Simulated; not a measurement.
# InAs: computed property card

InAs:
```cif
data_AsIn
_chemical_formula_sum 'As1 In1'
_space_group_name_H-M_alt 'P 1'
_space_group_IT_number 1
_cell_length_a 4.31924
_cell_length_b 4.31924
_cell_length_c 4.31924
_cell_angle_alpha 60.000
_cell_angle_beta 60.000
_cell_angle_gamma 60.000
loop_
_space_group_symop_operation_xyz
  'x, y, z'
loop_
_atom_site_label
_atom_site_type_symbol
_atom_site_fract_x
_atom_site_fract_y
_atom_site_fract_z
_atom_site_occupancy
As1 As 0.75000 0.75000 0.75000 1
In1 In 0.00000 0.00000 0.00000 1
```

Space group F-43m (No. 216), zinc blende; conventional cell a = b = c = 6.108 Å, α = β = γ = 90.00°.

Method: r²SCAN in a plane-wave PAW code. The cell and atoms are relaxed at this level. Other levels are named where they apply.

**Cell and energy**

```json
{
 "volume_per_atom": "28.49 Å³",
 "density": "5.53 g/cm³"
}
```

**Electronic structure**

```json
{
  "band_gap": "0.08 eV (direct)",
  "valence_band_maximum": "at Γ",
  "conduction_band_minimum": "at Γ",
  "HSE06 gap on the r²SCAN cell": "0.36 eV",
  "Gap with spin–orbit coupling": "none (metallic)"
}
```

**Mechanics**

```json
{
 "Bulk modulus (Birch–Murnaghan fit)": "57.2 GPa",
 "Pressure derivative B′": "4.8"
}
```

**Charges**

```json
{
  "bader_charges": "As -0.84, In +0.84 e"
}
```

Measured values beside these (the calculation is for a static lattice, so differences also hold thermal and zero-point effects unless the basis says static lattice):

```tsv
quantity	measured	r²SCAN	basis and source
gap (eV)	0.44	0.08 (0.00 with spin–orbit coupling); HSE06 0.36	E0, Γ; static lattice; as given in arXiv:2302.06325
a (Å)	6.047	6.108	static lattice; 0 K; static lattice: zero-point anharmonic expansion removed; as given in Daniel Mejia-Rodriguez, S. B. Trickey, Physical review. B. (2018), arXiv:1807.09216
B₀ (GPa)	58.6	57.2	static lattice; 0 K; 0 K value with the zero-point phonon effect removed; as given in Daniel Mejia-Rodriguez, S. B. Trickey, Physical review. B. (2018), arXiv:1807.09216
```

Symmetry was held in the r²SCAN relaxation. Spin–orbit coupling is left out wherever it is not named.

Potentials: the later of the program's two PAW sets.
